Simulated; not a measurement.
Lattice thermal conductivity (direction average) of BaO in the rock salt structure from the linearised phonon Boltzmann equation (three-phonon plus isotope scattering) with the contribution of coherences between modes added, which plain Boltzmann transport leaves out, PBE density-functional theory (plane waves, PAW); third-order constants from a 54-atom supercell out to 5.9 Å, harmonic mesh 6×6×6, k mesh 6×6×6, scattering mesh 15×15×15.

```tsv
T (K)	κ (W/m/K)
200	?
250	2.58
300	2.23
400	1.78
500	1.50
600	1.32
800	1.09
1000	0.958
```

Fit a power law y = A x^b to κ (y) against T (x) over the rows shown, predict the withheld row, and say how far to trust it.

With u = ln x and v = ln y, the means are 6.203 and 0.4361, Σ(u−ū)(v−v̄) = -1.098 and Σ(u−ū)² = 1.525, so the slope is -0.720 and the intercept 4.904. The largest residual of the fit is 0.053. At x = 200 it predicts 2.97; the computed value is 3.09, so the extrapolation misses by -0.12 (-4.0 %). The form of the fit is imposed, not derived, and one withheld row is a single test of it.

Computed at 300 K against measurement: lattice thermal conductivity 2.2 computed, 2.3 measured W/(m K) (-3 %; Cormac Toher, Corey Oses, Jose J. Plata et al., Physical Review Materials (2017), arXiv:1611.05714).  

Supercell, cutoff and meshes were set by a common rule and not converged for this crystal in particular.

Whether this phase is the stable one at each condition was not tested.

The program is a code for electronic structure.
